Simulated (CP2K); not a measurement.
# C4H4O (furan): PBE/DZVP-MOLOPT-SR-GTH (core potential)

What is the vertical ionisation energy of C4H4O (furan) at PBE/DZVP-MOLOPT-SR-GTH (core potential)? 

The calculation is run with CP2K 2026.2.

**Experimental background.**

NIST CCCBDB quotes, for the gas: dipole moment 0.66 D.

The runs below are set against these values where they give the same quantity.

### 1 The structure to begin with

C4H4O has 9 atoms, charge 0, and is taken as a singlet. SMILES: `c1ccoc1`. The shape is that of a PBE0-D4/def2-TZVP optimisation.

Bond lengths: C1–C2 1.427 Å, C2–C3 1.353 Å, C3–O4 1.351 Å, C1–C5 1.353 Å, O4–C5 1.351 Å, C1–H6 1.078 Å, C2–H7 1.078 Å, C3–H8 1.077 Å, C5–H9 1.077 Å. Some angles: C1–C2–C3 106.0°, C2–C1–C5 106.0°, C2–C3–O4 110.5°, C3–O4–C5 107.0°, C1–C5–O4 110.5°, C1–C2–H7 127.6°, C3–C2–H7 126.5°, C2–C1–H6 127.6°, C5–C1–H6 126.5°, C2–C3–H8 133.4°.

### 2 The energy at PBE/DZVP-MOLOPT-SR-GTH (core potential)

The input, gas.inp:

```
&FORCE_EVAL
   METHOD QS
   &DFT
      BASIS_SET_FILE_NAME BASIS_MOLOPT
      POTENTIAL_FILE_NAME GTH_POTENTIALS
      &QS
         METHOD GPW
         EPS_DEFAULT 1.0E-10
      &END QS
      # real-space grids
      &MGRID
         CUTOFF 400
         REL_CUTOFF 50
         NGRIDS 4
      &END MGRID
      # isolated system
      &POISSON
         PERIODIC NONE
         POISSON_SOLVER MULTIPOLE
      &END POISSON
      &SCF
         SCF_GUESS ATOMIC
         EPS_SCF 1.0E-06
         MAX_SCF 100
         ADDED_MOS 3
         &DIAGONALIZATION
            ALGORITHM STANDARD
         &END DIAGONALIZATION
         &MIXING
            METHOD DIRECT_P_MIXING
            ALPHA 0.4
         &END MIXING
      &END SCF
      # exchange and correlation
      &XC
         &XC_FUNCTIONAL PBE
         &END XC_FUNCTIONAL
      &END XC
      &PRINT
         &MOMENTS
            PERIODIC F
            REFERENCE COM
            MAX_MOMENT 1
         &END MOMENTS
         &MO ON
            ENERGIES T
            OCCUPATION_NUMBERS T
            NDIGITS 6
            &EACH
               QS_SCF 0
            &END EACH
            ADD_LAST NUMERIC
         &END MO
         &HIRSHFELD OFF
         &END HIRSHFELD
      &END PRINT
   &END DFT
   &SUBSYS
      # vacuum box
      &CELL
         ABC 10.2 11.3 9.4
         PERIODIC NONE
      &END CELL
      &COORD
         UNIT bohr
         C      0.5312020     1.8470183    -0.1587370
         C      1.5450401    -0.4701639    -1.0952853
         C     -0.0009449    -2.3145366    -0.2316804
         O     -1.8916159    -1.3178950     1.1648272
         C     -1.5444732     1.2115034     1.1922282
         H      1.2540223     3.7286186    -0.4552350
         H      3.2017630    -0.7224423    -2.2540653
         H     -0.0124722    -4.3399450    -0.4359598
         H     -2.9150915     2.2903481     2.2417821
      &END COORD
      &TOPOLOGY
         &CENTER_COORDINATES
         &END CENTER_COORDINATES
      &END TOPOLOGY
      &KIND C
         BASIS_SET DZVP-MOLOPT-SR-GTH-q4
         POTENTIAL GTH-PBE-q4
      &END KIND
      &KIND O
         BASIS_SET DZVP-MOLOPT-SR-GTH-q6
         POTENTIAL GTH-PBE-q6
      &END KIND
      &KIND H
         BASIS_SET DZVP-MOLOPT-SR-GTH-q1
         POTENTIAL GTH-PBE-q1
      &END KIND
   &END SUBSYS
&END FORCE_EVAL
&GLOBAL
   PROJECT gas
   RUN_TYPE ENERGY
   PRINT_LEVEL MEDIUM
&END GLOBAL
```

Started as:

```
$ OMP_NUM_THREADS=1 cp2k.psmp -i gas.inp > gas.out 2>&1
```

Standard output:

```text
CP2K| version string:                                       CP2K version 2026.2
[...]
 GLOBAL| Method name                                                        CP2K
[...]
 GLOBAL| Run type                                                         ENERGY
[...]
 DFT| Spin restricted Kohn-Sham (RKS) calculation                            RKS
 DFT| Multiplicity                                                             1
[...]
 DFT| Charge                                                                   0
[...]
 FUNCTIONAL| PBE:
 QS| Method:                                                                 GPW
[...]
 QS| Density cutoff [a.u.]:                                                200.0
[...]
 QS| Relative density cutoff [a.u.]:                                        25.0
[...]
                             - Atoms:                                          9
[...]
                             - Spherical basis functions:                     85
[...]
 Number of electrons:                                                         26
[...]
     1 P_Mix/Diag. 0.40E+00    1.3     0.90898227       -40.4585854043 -4.05E+01
[...]
    14 DIIS/Diag.  0.55E-06    1.4     0.00000046       -41.1125431621 -5.99E-11
  *** SCF run converged in    14 steps ***
[...]
  Overlap energy of the core charge distribution:               0.00000301747442
  Self energy of the core charge distribution:               -100.50813462153728
  Core Hamiltonian energy:                                     30.70959020435118
  Hartree energy:                                              40.60053339742691
  Exchange-correlation energy:                                -11.91453515979491
  Total energy:                                               -41.11254316207968
[...]
                     Mulliken Population Analysis
 #  Atom  Element  Kind  Atomic population                           Net charge
       1     C        1          4.092822                             -0.092822
       2     C        1          4.092379                             -0.092379
       3     C        1          3.962680                              0.037320
       4     O        2          6.115079                             -0.115079
       5     C        1          3.962547                              0.037453
       6     H        3          0.944608                              0.055392
       7     H        3          0.944366                              0.055634
       8     H        3          0.942811                              0.057189
       9     H        3          0.942707                              0.057293
 # Total charge                             26.000000                  0.000000
[...]
  Dipole moment [Debye]
    X=  0.4290937E+00 Y=  0.2915524E+00 Z= -0.2621088E+00  Total=      0.5812274
 ENERGY| Total FORCE_EVAL ( QS ) energy [hartree]            -41.112543162079682
[...]
```

It took 21 s on 1 thread of Arm Neoverse V1, shared host; peak memory 0.83 GiB.

### 3 The doublet cation, same level

The input, calc.inp:

```
&GLOBAL
 PROJECT calc
 RUN_TYPE ENERGY
 PRINT_LEVEL MEDIUM
&END
&FORCE_EVAL
 METHOD QS
 &DFT
  BASIS_SET_FILE_NAME BASIS_MOLOPT
  POTENTIAL_FILE_NAME GTH_POTENTIALS
  CHARGE 1
  MULTIPLICITY 2
  UKS T
  &QS
   METHOD GPW
   EPS_DEFAULT 1.0E-10
  &END
  &MGRID
   CUTOFF 400
   REL_CUTOFF 50
   NGRIDS 4
  &END
  # cluster boundary conditions
  &POISSON
   PERIODIC NONE
   POISSON_SOLVER MULTIPOLE
  &END
  &SCF
   SCF_GUESS ATOMIC
   EPS_SCF 1.0E-06
   MAX_SCF 40
   &OT
    MINIMIZER DIIS
    PRECONDITIONER FULL_SINGLE_INVERSE
   &END
   &OUTER_SCF
    EPS_SCF 1.0E-06
    MAX_SCF 8
   &END
  &END
  # functional
  &XC
   &XC_FUNCTIONAL PBE
   &END
  &END
  # extra output
  &PRINT
   &MOMENTS
    PERIODIC F
    REFERENCE COM
    MAX_MOMENT 1
   &END
   &MO_CUBES
    NLUMO 5
    NHOMO -1
    WRITE_CUBE F
   &END
   &HIRSHFELD OFF
   &END
  &END
 &END
 &SUBSYS
  &CELL
   ABC 10.2 11.3 9.4
   PERIODIC NONE
  &END
  &COORD
   C      5.305250     6.789150     4.619250
   C      5.841750     5.562950     4.123650
   C      5.023650     4.586950     4.580650
   O      4.023150     5.114350     5.319650
   C      4.206850     6.452850     5.334150
   H      5.687750     7.784850     4.462350
   H      6.718450     5.429450     3.510450
   H      5.017550     3.515150     4.472550
   H      3.481550     7.023750     5.889550
  &END
  &KIND C
   BASIS_SET DZVP-MOLOPT-SR-GTH-q4
   POTENTIAL GTH-PBE-q4
  &END
  &KIND O
   BASIS_SET DZVP-MOLOPT-SR-GTH-q6
   POTENTIAL GTH-PBE-q6
  &END
  &KIND H
   BASIS_SET DZVP-MOLOPT-SR-GTH-q1
   POTENTIAL GTH-PBE-q1
  &END
 &END
&END
```

Started as:

```
$ OMP_NUM_THREADS=1 cp2k.psmp calc.inp > calc.out
```

Standard output (excerpt; [...] marks lines left out):

```text
CP2K| version string:                                       CP2K version 2026.2
[...]
 GLOBAL| Method name                                                        CP2K
[...]
 GLOBAL| Run type                                                         ENERGY
[...]
 DFT| Spin unrestricted (spin-polarized) Kohn-Sham calculation               UKS
 DFT| Multiplicity                                                             2
[...]
 DFT| Charge                                                                   1
[...]
 FUNCTIONAL| PBE:
 QS| Method:                                                                 GPW
[...]
 QS| Density cutoff [a.u.]:                                                200.0
[...]
 QS| Relative density cutoff [a.u.]:                                        25.0
[...]
                             - Atoms:                                          9
[...]
                             - Spherical basis functions:                     85
[...]
 Number of electrons:                                                         13
[...]
     1 OT DIIS     0.80E-01    2.1     0.07768901       -37.7285180022 -3.77E+01
[...]
     8 OT DIIS     0.80E-01    2.3     0.00000083       -40.7860042031 -1.59E-09
  *** SCF run converged in     8 steps ***
[...]
  Overlap energy of the core charge distribution:               0.00000301747408
  Self energy of the core charge distribution:               -100.50813462153728
  Core Hamiltonian energy:                                     30.37553137154386
  Hartree energy:                                              40.93574451278258
  Exchange-correlation energy:                                -11.58914848336559
  Total energy:                                               -40.78600420310235
[...]
                     Mulliken Population Analysis
 #  Atom  Element  Kind  Atomic population (alpha,beta) Net charge  Spin moment
       1     C        1         2.008095     1.929750     0.062156     0.078345
       2     C        1         2.008185     1.929365     0.062450     0.078820
       3     C        1         2.118805     1.642537     0.238659     0.476268
       4     O        2         2.959554     3.036526     0.003919    -0.076972
[...]
  Dipole moment [Debye]
    X=  0.1006020E+01 Y=  0.6848752E+00 Z= -0.6142611E+00  Total=      1.3632490
[...]
 HOMO - LUMO gap [eV] :    1.567527
 ENERGY| Total FORCE_EVAL ( QS ) energy [hartree]            -40.786004203102351
[...]
```

Wall time 1.9 min (1 thread of Arm Neoverse V1, shared host); peak memory 1.1 GiB.

### 4 Outcome

Level: PBE/DZVP-MOLOPT-SR-GTH (core potential).

```
                                          quantity         value
                       singlet C4H4O: total energy  -41.11254 Eh
                      singlet C4H4O: dipole moment        0.58 D
                        singlet C4H4O: HOMO energy      -5.57 eV
                        singlet C4H4O: LUMO energy      -0.54 eV
                      singlet C4H4O: HOMO–LUMO gap       5.02 eV
                      doublet cation: total energy  -40.78600 Eh
doublet cation: HOMO energy (highest over α and β)     -13.63 eV
 doublet cation: LUMO energy (lowest over α and β)     -12.16 eV
                              doublet cation: ⟨S²⟩         0.759
vertical ionisation energy (to the doublet cation)      8.886 eV
```

Removing an electron at fixed nuclei costs 8.89 eV (857 kJ/mol). The negative HOMO energy of the first species, 5.57 eV, lies 3.32 eV below that difference. At PBE/DZVP-MOLOPT-SR-GTH: Experiment gives 0.66 D for the dipole moment (NIST CCCBDB), so the computed value is 0.08 D (12 %) too low.
